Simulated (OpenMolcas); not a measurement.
# MN15/6-31G(d) (Cholesky decomposition, spherical functions) run of P2 (diphosphorus)

Aim: the vertical ionisation energy of P2 (diphosphorus) at MN15/6-31G* (Cholesky decomposition, spherical functions), from 2 runs. 

The results are computed with OpenMolcas 26.06.

**What was measured.**

NIST CCCBDB quotes, for the gas: vertical ionisation energy 10.62 eV.

The results are compared with them further down.

**1. The system as given**

P2 has 2 atoms, charge 0, and is taken as a singlet. As SMILES, `P#P`. Geometry: the measured bond length.

Bond lengths: P1–P2 1.893 Å.

**2. The energy at MN15/6-31G(d) (Cholesky decomposition, spherical functions)**

The input, job.inp:

```
&GATEWAY
 BasLib = $CurrDir
 Coord
 2
 bohr
 P      0.00000000     0.00000000     0.00000000
 P      0.00000000     0.00000000     3.57800744
 Basis = 6-31Gs
 Group = NoSym

&SEWARD
 Medium

&SCF
 KSDFT = 2
 1.0 HYB_MGGA_X_MN15
 1.0 MGGA_C_MN15
 PrOrbitals = 0
```

The basis set 6-31G* is read from a file made from the Basis Set Exchange's data (not shown).

Run with:

```sh
$ export MOLCAS_MEM=1860
$ pymolcas job.inp > job.log
```

The log of the run:

```text
--- Start Module: gateway ---
[...]
--- Stop Module: gateway /rc=_RC_ALL_IS_WELL_ ---
--- Start Module: seward ---
[...]
      Basis functions           36
--- Stop Module: seward /rc=_RC_ALL_IS_WELL_ ---
--- Start Module: scf ---
[...]
       Convergence after  10 Iterations
[...]
::    Total KS-DFT energy                            -682.3673202048
[...]
      Total spin, S                                     0.0000000000
[...]
      Total electronic charge=   30.000000
      Total            charge=   -0.000000
[...]
      Dipole Moment (debye):
      Origin of the operator (angstrom)=    0.0000    0.0000    0.9467
                   X= -8.0891E-16               Y= -7.4670E-15               Z= -1.6773E-06           Total=  1.6773E-06
      Quadrupole Moment (debye*angstrom):
[...]
--- Stop Module: scf /rc=_RC_ALL_IS_WELL_ ---
[...]
```

Wall time 2.2 s (1 thread of Arm Neoverse V2, shared host); peak memory 0.092 GiB.

**3. The doublet cation at the same level**

The input, job.input:

```
* P2 Kohn-Sham DFT

&gateway
 baslib=$CurrDir
 coord
 2
 bohr
 P      0.00000000     0.00000000     0.00000000
 P      0.00000000     0.00000000     3.57800744
 basis=6-31Gs
 group=NoSym

&seward
 medium

&scf
 uhf
 charge=1
 spin=2
 ksdft=2
 1.0 HYB_MGGA_X_MN15
 1.0 MGGA_C_MN15
 prorbitals=0
```

The basis set 6-31G* is read from a file made from the Basis Set Exchange's data (not shown).

Run with:

```sh
$ export MOLCAS_MEM=1860
$ pymolcas job.input > job.log
```

The log of the run:

```text
--- Start Module: gateway ---
[...]
--- Stop Module: gateway /rc=_RC_ALL_IS_WELL_ ---
--- Start Module: seward ---
[...]
      Basis functions           36
--- Stop Module: seward /rc=_RC_ALL_IS_WELL_ ---
--- Start Module: scf ---
[...]
       Convergence after  17 Iterations
[...]
::    Total KS-DFT energy                            -681.9803251739
[...]
      Total spin, S                                     0.5009780279
[...]
      Total electronic charge=   29.000000
      Total            charge=    1.000000
[...]
      Dipole Moment (debye):
      Origin of the operator (angstrom)=    0.0000    0.0000    0.9467
                   X= -4.1269E-14               Y=  4.8408E-14               Z= -7.2593E-07           Total=  7.2593E-07
      Center of Charge (angstrom)
[...]
--- Stop Module: scf /rc=_RC_ALL_IS_WELL_ ---
[...]
```

Wall time 3.9 s (1 thread of Arm Neoverse V2, shared host); peak memory 0.092 GiB.

**4. Outcome**

Level: MN15/6-31G* (Cholesky decomposition, spherical functions).

| quantity | value |
| --- | --- |
| singlet P2: total energy | -682.36732 Eh |
| singlet P2: dipole moment | 0.00 D |
| singlet P2: HOMO energy | -8.61 eV |
| singlet P2: LUMO energy | -1.94 eV |
| singlet P2: HOMO–LUMO gap | 6.67 eV |
| doublet cation: total energy | -681.98033 Eh |
| doublet cation: HOMO energy (highest over α and β) | -15.81 eV |
| doublet cation: LUMO energy (lowest over α and β) | -12.28 eV |
| doublet cation: ⟨S²⟩ | 0.752 |
| vertical ionisation energy (to the doublet cation) | 10.531 eV |

What this shows: This program's gradients are faulty for this kind of reference, so any forces in the log (doublet cation) can't be trusted; the energy can. Removing an electron at fixed nuclei costs 10.53 eV (1016 kJ/mol). −ε(HOMO) before ionisation, 8.61 eV, is 1.92 eV below this ionisation energy. The measured vertical value is 10.62 eV (NIST CCCBDB): this level is 0.09 eV (0.8 %) too low.
